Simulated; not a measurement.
**SiNS (quartet): relaxing a cheap start**

Aim: relax a generated start of SiNS (quartet) and see which bonds hold.

Method: UKS PBE0/def2-TZVP; program: unnamed code, Gaussian basis.

**1. Starting geometry**

3 atoms, charge 0, spin multiplicity 4.

Atoms are counted from 1 here; the program's logs count them from 0.

Bond lengths: N1–Si2 1.626 Å, Si2–S3 2.126 Å. Angles: N1–Si2–S3 106.9°.

The start was built by rule and, where that kept it together, relaxed with GFN2-xTB. Sticks and bond lists go by distance. 

**2. The run**

Input file in.yaml:

```yaml
crystal:
  periodic: [false, false, false]
  atoms:
    - {symbol: N, position_ang: [-1.761247, -0.430554, -0.004175]}
    - {symbol: Si, position_ang: [-0.567510, 0.673329, 0.005549]}
    - {symbol: S, position_ang: [1.266429, -0.401689, -0.003036]}
basis:
  gaussian: {orbitals: def2-TZVP}
magnetization: {spin_polarized: true, initial_magnetization: 3}
hamiltonian: {xc: pbe0}
relax: {f_tol: 0.004, max_steps: 80}
```

On the command line:

```sh
> dft run in.yaml --threads 1 --pin off --events-out ev --progress --plain --max-ram 2176MiB
```

The program printed:

```text
Functional definition: PBE0
  name "PBE0"
  cite "Adamo & Barone, J. Chem. Phys. 110, 6158 (1999) doi:10.1063/1.478522"
  cite "Perdew, Burke & Ernzerhof, Phys. Rev. Lett. 77, 3865 (1996) doi:10.1103/PhysRevLett.77.3865"
  parent pbe
  parameter a = 0.25
  parameter kappa = 0.804
  parameter beta = 0.06672455060314922
  exchange = (1 - a)*pbe_x(kappa = kappa, mu = beta*pi^2/3) + a*exact_x
  correlation = pbe_c(beta = beta)
694 factors; their error is unknown
mean field evaluation 1: about -20172.4044 eV, gradient 5.8e1 eV
mean field evaluation 2: about -20010.9447 eV, gradient 1.2e2 eV
mean field evaluation 4: about -20185.6027 eV, gradient 2.9e1 eV
mean field evaluation 8: about -20191.1368 eV, gradient 6.8e-1 eV
mean field evaluation 16: about -20191.2119 eV, gradient 4.2e-2 eV
mean field evaluation 32: about -20191.2123 eV, gradient 1.1e-4 eV
mean field -20191.21226604 eV, -742.0133646819 hartree, gradient 1.1e-5 eV, S^2 3.804120; 5 other end points of the search recorded, 0 dependent functions left out
the calculation of the forces begins
reference -20191.21228664 eV, -742.0133654389 hartree; 20, 17 occupied and 85, 88 virtual orbitals, 694 factors
relax step   1: F+E_penalty+E_count = -20191.21226604 eV  Δ(F+E_penalty+E_count) = +0.000e0 eV  max|allowed force component| = 4.096e0 eV/Å  Δτ_max = 0.0000 Å  (106 SCF iters, accepted)
these checks for a lower state are left out or cut short: starts, cluster_reference, orbital_swaps, neighbouring_geometries, increment
694 factors; their error is unknown
mean field -20191.47155175 eV, -742.0228932557 hartree, gradient 2.7e-5 eV, S^2 3.792766; 0 other end points of the search recorded, 0 dependent functions left out
the calculation of the forces begins
reference -20191.47157228 eV, -742.0228940102 hartree; 20, 17 occupied and 85, 88 virtual orbitals, 694 factors
relax step   2: F+E_penalty+E_count = -20191.47155175 eV  Δ(F+E_penalty+E_count) = -2.593e-1 eV  max|allowed force component| = 2.196e0 eV/Å  Δτ_max = 0.0865 Å  (50 SCF iters, accepted)
these checks for a lower state are left out or cut short: starts, cluster_reference, orbital_swaps, neighbouring_geometries, increment
694 factors; their error is unknown
mean field evaluation 64: about -20191.6025 eV, gradient 6.1e-4 eV
mean field -20191.60250455 eV, -742.0277056824 hartree, gradient 1.5e-5 eV, S^2 3.782310; 0 other end points of the search recorded, 0 dependent functions left out
the calculation of the forces begins
reference -20191.60252518 eV, -742.0277064405 hartree; 20, 17 occupied and 85, 88 virtual orbitals, 694 factors
relax step   3: F+E_penalty+E_count = -20191.60250455 eV  Δ(F+E_penalty+E_count) = -1.310e-1 eV  max|allowed force component| = 4.033e-1 eV/Å  Δτ_max = 0.0584 Å  (53 SCF iters, accepted)
these checks for a lower state are left out or cut short: starts, cluster_reference, orbital_swaps, neighbouring_geometries, increment
694 factors; their error is unknown
mean field -20191.61442429 eV, -742.0281437247 hartree, gradient 1.4e-5 eV, S^2 3.781673; 0 other end points of the search recorded, 0 dependent functions left out
the calculation of the forces begins
reference -20191.61444494 eV, -742.0281444835 hartree; 20, 17 occupied and 85, 88 virtual orbitals, 694 factors
relax step   4: F+E_penalty+E_count = -20191.61442429 eV  Δ(F+E_penalty+E_count) = -1.192e-2 eV  max|allowed force component| = 1.059e-1 eV/Å  Δτ_max = 0.0421 Å  (47 SCF iters, accepted)
these checks for a lower state are left out or cut short: starts, cluster_reference, orbital_swaps, neighbouring_geometries, increment
694 factors; their error is unknown
mean field -20191.61490404 eV, -742.0281613555 hartree, gradient 1.7e-5 eV, S^2 3.780631; 0 other end points of the search recorded, 0 dependent functions left out
the calculation of the forces begins
reference -20191.61492471 eV, -742.0281621147 hartree; 20, 17 occupied and 85, 88 virtual orbitals, 694 factors
relax step   5: F+E_penalty+E_count = -20191.61490404 eV  Δ(F+E_penalty+E_count) = -4.798e-4 eV  max|allowed force component| = 7.608e-2 eV/Å  Δτ_max = 0.0148 Å  (47 SCF iters, accepted)
these checks for a lower state are left out or cut short: starts, cluster_reference, orbital_swaps, neighbouring_geometries, increment
694 factors; their error is unknown
mean field -20191.61511013 eV, -742.0281689291 hartree, gradient 1.6e-5 eV, S^2 3.780560; 0 other end points of the search recorded, 0 dependent functions left out
the calculation of the forces begins
reference -20191.61513079 eV, -742.0281696883 hartree; 20, 17 occupied and 85, 88 virtual orbitals, 694 factors
relax step   6: F+E_penalty+E_count = -20191.61511013 eV  Δ(F+E_penalty+E_count) = -2.061e-4 eV  max|allowed force component| = 1.573e-3 eV/Å  Δτ_max = 0.0045 Å  (46 SCF iters, accepted)
694 factors; their error is unknown
mean field evaluation 96: about -20189.7041 eV, gradient 1.3e1 eV
mean field -20191.61511013 eV, -742.0281689291 hartree, gradient 1.9e-5 eV, S^2 3.780560; 2 other end points of the search recorded, 0 dependent functions left out
the calculation of the forces begins
reference -20191.61513079 eV, -742.0281696883 hartree; 20, 17 occupied and 85, 88 virtual orbitals, 694 factors
Total energy: -20191.61513079 eV, -742.0281696883 hartree
Atom 0 at    -1.825207    -0.476586    -0.004585 Å, force    -0.001494    -0.001412    -0.000012 eV/Å
Atom 1 at    -0.459168     0.675170     0.005597 Å, force     0.001434     0.001573     0.000014 eV/Å
Atom 2 at     1.222047    -0.357498    -0.002674 Å, force     0.000060    -0.000161    -0.000001 eV/Å
Dipole moment:    -0.062346     0.307531     0.002592 e Å
```

Wall time 22 s (1 thread of Intel Xeon 6975P-C, shared host); peak memory 0.3 GiB.

The steps of the relaxation:

```csv
step,energy from step 1 (eV),largest force component (eV/Å)
1,0.0000,4.0961
2,-0.2593,2.1960
3,-0.3902,0.4033
4,-0.4022,0.1059
5,-0.4026,0.0761
6,-0.4028,0.0016
```

Distances of close pairs at the start and the end, largest changes first:

```csv
bond,before (Å),after (Å),change (Å)
N1–Si2,1.626,1.787,+0.161
Si2–S3,2.126,1.973,-0.153
```

Mulliken charges at the end point, from the report:

```csv
atom,value (e)
N1,-0.17
Si2,0.35
S3,-0.19
```

At the end: Bond lengths: N1–Si2 1.787 Å, Si2–S3 1.973 Å. Angles: N1–Si2–S3 108.3°.

**3. Summary of results**

| quantity | value |
| --- | --- |
| steps | 6 |
| energy gained | 0.403 eV |
| shift from the start (rms) | 0.085 Å |
| total energy | -20191.6151 eV |
| dipole moment | 1.51 D |
| ⟨S²⟩ | 3.781 |

The bonds of the start are those of the end. N1–Si2 went from 1.626 to 1.787 Å. No vibrations were run, so this is a stationary point, not a proven minimum, and this spin need not be the ground state's.
